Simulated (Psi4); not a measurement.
# CAM-B3LYP/def2-SVP run of C3H8 (propane)

Aim: the vertical ionisation energy of C3H8 (propane) at CAM-B3LYP/def2-SVP, from 2 runs. 

The results are computed with Psi4 1.11.

2 further runs of the same task are left out: 2 set aside as unsound or not needed.

**What was measured.**

NIST CCCBDB quotes, for the gas: dipole moment 0.08 D.

How close the calculation comes is told below.

**1. Starting point**

The species is C3H8 (11 atoms), meant as a singlet with charge 0. As SMILES, `CCC`. The shape is that of a PBE0-D4/def2-TZVP optimisation.

Bond lengths: C1–C2 1.519 Å, C2–C3 1.519 Å, C1–H4 1.094 Å, C1–H5 1.094 Å, C1–H6 1.093 Å, C2–H7 1.095 Å, C2–H8 1.095 Å, C3–H9 1.093 Å, C3–H10 1.094 Å, C3–H11 1.094 Å. Some angles: C1–C2–C3 112.7°, C1–C2–H7 109.5°, C1–C2–H8 109.5°, C3–C2–H7 109.5°, C3–C2–H8 109.5°, C2–C1–H4 111.1°, C2–C1–H5 111.1°, C2–C1–H6 111.7°, C2–C3–H9 111.7°, C2–C3–H10 111.0°.

**2. Energy and forces at CAM-B3LYP/def2-SVP**

The input, job.py:

```python
import psi4

psi4.set_memory('1600 MB')
psi4.set_num_threads(1)
psi4.set_output_file('output.dat', False)

mol = psi4.geometry("""
0 1
C
C 1 1.519314
C 2 1.519344 1 112.6986
H 1 1.093802 2 111.05526 3 59.74967
H 1 1.093878 4 107.40934 2 121.6069
H 1 1.092538 4 107.72339 5 115.78992
H 2 1.095282 1 109.48846 6 -57.86568
H 2 1.095259 7 105.98003 3 117.98955
H 3 1.092581 2 111.69513 8 -57.87864
H 3 1.093865 9 107.72405 2 122.20698
H 3 1.093899 9 107.7232 10 115.58275
symmetry c1
""")

options = {'basis': 'def2-SVP', 'reference': 'rks', 'puream': True, 'e_convergence': 1e-09, 'd_convergence': 1e-08, 'scf_type': 'pk', 'dft_radial_points': 99, 'dft_spherical_points': 590}
psi4.set_options(options)

e, wfn = psi4.gradient("cam-b3lyp", molecule=mol, return_wfn=True)
psi4.oeprop(wfn, "WIBERG_LOWDIN_INDICES", "LOWDIN_CHARGES", "MULLIKEN_CHARGES")
print('gradient / Eh bohr^-1')
print(e.np.round(6))
print(f'energy = {wfn.energy():.10f} Eh')
```

Launch:

```bash
$ python job.py
```

output.dat:

```text
[...]
  Running in c1 symmetry.
[...]
  Nuclear repulsion =   82.789004575568384
[...]
  Multiplicity = 1
[...]
  Nalpha       = 13
  Nbeta        = 13
[...]
    Number of basis functions: 82
[...]
   @RKS iter   1:  -118.71420609170437   -2.92423e-01   8.32083e-03 ADIIS/DIIS
[...]
   @RKS iter   9:  -118.97259569606545   -4.39968e-11   9.23092e-09 DIIS
[...]
    Orbital Energies [Eh]
    ---------------------
    Doubly Occupied:
       1A    -10.249773     2A    -10.244003     3A    -10.243979
       4A     -0.856472     5A     -0.751222     6A     -0.651848
       7A     -0.526264     8A     -0.505139     9A     -0.464058
      10A     -0.443555    11A     -0.400951    12A     -0.398697
      13A     -0.386995
[...]
  @RKS Final Energy:  -118.97259569606545
   => Energetics <=
    Nuclear Repulsion Energy =             82.7890045755683843
    One-Electron Energy =                -322.0170070552300103
    Two-Electron Energy =                 133.9230281894085124
    DFT Exchange-Correlation Energy =     -13.6676214058123424
    Empirical Dispersion Energy =           0.0000000000000000
    VV10 Nonlocal Energy =                  0.0000000000000000
    Total Energy =                       -118.9725956960654543
[...]
 Multipole Moments:
 ------------------------------------------------------------------------------------
     Multipole            Electronic (a.u.)      Nuclear  (a.u.)        Total (a.u.)
 ------------------------------------------------------------------------------------
 L = 1.  Multiply by 2.5417464519 to convert [e a0] to [Debye]
 Dipole X            :         -0.0001340            0.0001276           -0.0000064
 Dipole Y            :          0.3911309           -0.3728726            0.0182583
 Dipole Z            :          0.2602578           -0.2481490            0.0121088
 Magnitude           :                                                    0.0219087
[...]
  -Total Gradient:
     Atom            X                  Y                   Z
    ------   -----------------  -----------------  -----------------
       1       -0.000048848770    -0.000634725876    -0.003042570380
       2       -0.000005682868     0.003158714582     0.002072211033
       3        0.000016570325    -0.003027592107     0.000598583334
       4        0.004227830571     0.002419427994     0.002151932515
       5       -0.004186370463     0.002399122939     0.002137219403
       6        0.000002157629    -0.004857346976     0.002254401425
       7       -0.003929806573    -0.002719727410    -0.001803750091
       8        0.003941180040    -0.002728710832    -0.001811057589
       9        0.000000217595     0.000204077107    -0.005319593944
      10       -0.004196338942     0.002900527245     0.001383376547
      11        0.004179091388     0.002886371127     0.001379339166
[...]
  Mulliken Charges: (a.u.)
   Center  Symbol    Alpha    Beta     Spin     Total
       1     C     3.00646  3.00646  0.00000 -0.01291
       2     C     3.01996  3.01996  0.00000 -0.03993
       3     C     3.00649  3.00649  0.00000 -0.01298
       4     H     0.49578  0.49578  0.00000  0.00843
       5     H     0.49579  0.49579  0.00000  0.00843
       6     H     0.49419  0.49419  0.00000  0.01162
       7     H     0.49779  0.49779  0.00000  0.00442
       8     H     0.49779  0.49779  0.00000  0.00442
       9     H     0.49418  0.49418  0.00000  0.01163
      10     H     0.49578  0.49578  0.00000  0.00843
      11     H     0.49578  0.49578  0.00000  0.00844
[...]
```

The script printed:

```text
gradient / Eh bohr^-1
[[-4.900e-05 -6.350e-04 -3.043e-03]
 [-6.000e-06  3.159e-03  2.072e-03]
 [ 1.700e-05 -3.028e-03  5.990e-04]
 [ 4.228e-03  2.419e-03  2.152e-03]
 [-4.186e-03  2.399e-03  2.137e-03]
 [ 2.000e-06 -4.857e-03  2.254e-03]
 [-3.930e-03 -2.720e-03 -1.804e-03]
 [ 3.941e-03 -2.729e-03 -1.811e-03]
 [ 0.000e+00  2.040e-04 -5.320e-03]
 [-4.196e-03  2.901e-03  1.383e-03]
 [ 4.179e-03  2.886e-03  1.379e-03]]
energy = -118.9725956961 Eh
```

It took 40 s on 1 thread of Intel Xeon at 2.70GHz, shared host; peak memory 1 GiB.

**3. The doublet cation**

The input, calc.in:

```
memory 1600 MB

molecule system {
  1 2
  C
  C 1 R2
  C 2 R3 1 A3
  H 1 R4 2 A4 3 D4
  H 1 R5 4 A5 2 D5
  H 1 R6 4 A6 5 D6
  H 2 R7 1 A7 6 D7
  H 2 R8 7 A8 3 D8
  H 3 R9 2 A9 8 D9
  H 3 R10 9 A10 2 D10
  H 3 R11 9 A11 10 D11

  R2 = 1.519314
  R3 = 1.519344
  A3 = 112.6986
  R4 = 1.093802
  A4 = 111.05526
  D4 = 59.74967
  R5 = 1.093878
  A5 = 107.40934
  D5 = 121.6069
  R6 = 1.092538
  A6 = 107.72339
  D6 = 115.78992
  R7 = 1.095282
  A7 = 109.48846
  D7 = -57.86568
  R8 = 1.095259
  A8 = 105.98003
  D8 = 117.98955
  R9 = 1.092581
  A9 = 111.69513
  D9 = -57.87864
  R10 = 1.093865
  A10 = 107.72405
  D10 = 122.20698
  R11 = 1.093899
  A11 = 107.7232
  D11 = 115.58275
  symmetry c1
}

set globals {
  basis def2-SVP
  reference uks
  puream true
  e_convergence 1e-09
  d_convergence 1e-08
  scf_type pk
  dft_radial_points 99
  dft_spherical_points 590
  maxiter 200
}

gradient('cam-b3lyp')
print_variables()
```

Launch:

```bash
$ psi4 -n 1 calc.in calc.out
```

calc.out:

```text
[...]
  Running in c1 symmetry.
[...]
  Nuclear repulsion =   82.789004575568384
[...]
  Multiplicity = 2
[...]
  Nalpha       = 13
  Nbeta        = 12
[...]
    Number of basis functions: 82
[...]
   @UKS iter   1:  -118.40265129864497    1.91317e-02   6.21486e-03 DIIS/ADIIS
[...]
   @UKS iter  16:  -118.54280846184263   -6.51994e-11   8.73397e-09 DIIS
[...]
   @S^2 Observed:                7.541072560E-01
[...]
    Orbital Energies [Eh]
    ---------------------
    Alpha Occupied:
       1A    -10.543483     2A    -10.493133     3A    -10.493094
       4A     -1.131060     5A     -1.002930     6A     -0.930385
       7A     -0.814338     8A     -0.751941     9A     -0.719427
      10A     -0.701666    11A     -0.671698    12A     -0.660924
      13A     -0.644344
    Alpha Virtual:
      14A     -0.104273    15A     -0.064056    16A     -0.053035
      17A     -0.041610    18A     -0.013389    19A     -0.011797
      20A      0.010874    21A      0.014249    22A      0.028189
      23A      0.068949    24A      0.217759    25A      0.224626
[...]
  @UKS Final Energy:  -118.54280846184263
   => Energetics <=
    Nuclear Repulsion Energy =             82.7890045755683843
    One-Electron Energy =                -315.2940804128809873
    Two-Electron Energy =                 127.4054419479884785
    DFT Exchange-Correlation Energy =     -13.4431745725184992
    Empirical Dispersion Energy =           0.0000000000000000
    VV10 Nonlocal Energy =                  0.0000000000000000
    Total Energy =                       -118.5428084618426254
[...]
 Multipole Moments:
 ------------------------------------------------------------------------------------
     Multipole            Electronic (a.u.)      Nuclear  (a.u.)        Total (a.u.)
 ------------------------------------------------------------------------------------
 L = 1.  Multiply by 2.5417464519 to convert [e a0] to [Debye]
 Dipole X            :         -0.0001264            0.0001276            0.0000012
 Dipole Y            :          0.5227442           -0.3728726            0.1498717
 Dipole Z            :          0.3481897           -0.2481490            0.1000407
 Magnitude           :                                                    0.1801934
[...]
  -Total Gradient:
     Atom            X                  Y                   Z
    ------   -----------------  -----------------  -----------------
       1       -0.000059558020    -0.039167433355    -0.042618003068
       2       -0.000039191965     0.102410230452     0.068146232142
       3        0.000047928624    -0.054427766238    -0.019689718014
       4        0.008029105813     0.014857708318     0.009117341132
       5       -0.007971501037     0.014850737450     0.009086423316
       6        0.000013276409    -0.003934069566     0.001688435145
       7       -0.013408197874    -0.031425268932    -0.020927039413
       8        0.013433425216    -0.031442447958    -0.020922046691
       9       -0.000008966338     0.000038271990    -0.004249737265
      10       -0.007999652793     0.014128232153     0.010181130571
      11        0.007963331917     0.014111884258     0.010187034090
[...]
```

Wall time 1.7 min (1 thread of Intel Xeon at 2.70GHz, shared host); peak memory 1 GiB.

**4. Outcome**

Level: CAM-B3LYP/def2-SVP.

| quantity | value |
| --- | --- |
| singlet C3H8: total energy | -118.97260 Eh |
| singlet C3H8: dipole moment | 0.06 D |
| singlet C3H8: HOMO energy | -10.53 eV |
| singlet C3H8: LUMO energy | 2.78 eV |
| singlet C3H8: HOMO–LUMO gap | 13.31 eV |
| singlet C3H8: largest force on an atom | 0.275 eV/Å |
| doublet cation: total energy | -118.54281 Eh |
| doublet cation: HOMO energy (highest over α and β) | -17.48 eV |
| doublet cation: LUMO energy (lowest over α and β) | -12.86 eV |
| doublet cation: ⟨S²⟩ | 0.754 |
| doublet cation: largest force on an atom | 6.325 eV/Å |
| vertical ionisation energy (to the doublet cation) | 11.695 eV |

**Reading.** The vertical ionisation energy comes to 11.70 eV (1128 kJ/mol). The largest force (singlet C3H8) is 0.28 eV/Å: the shape isn't a stationary point for this species at this level. −ε(HOMO) before ionisation, 10.53 eV, is 1.16 eV below this ionisation energy. At CAM-B3LYP/def2-SVP: Experiment gives 0.08 D for the dipole moment (NIST CCCBDB), so the computed value is 0.02 D (30 %) too low.
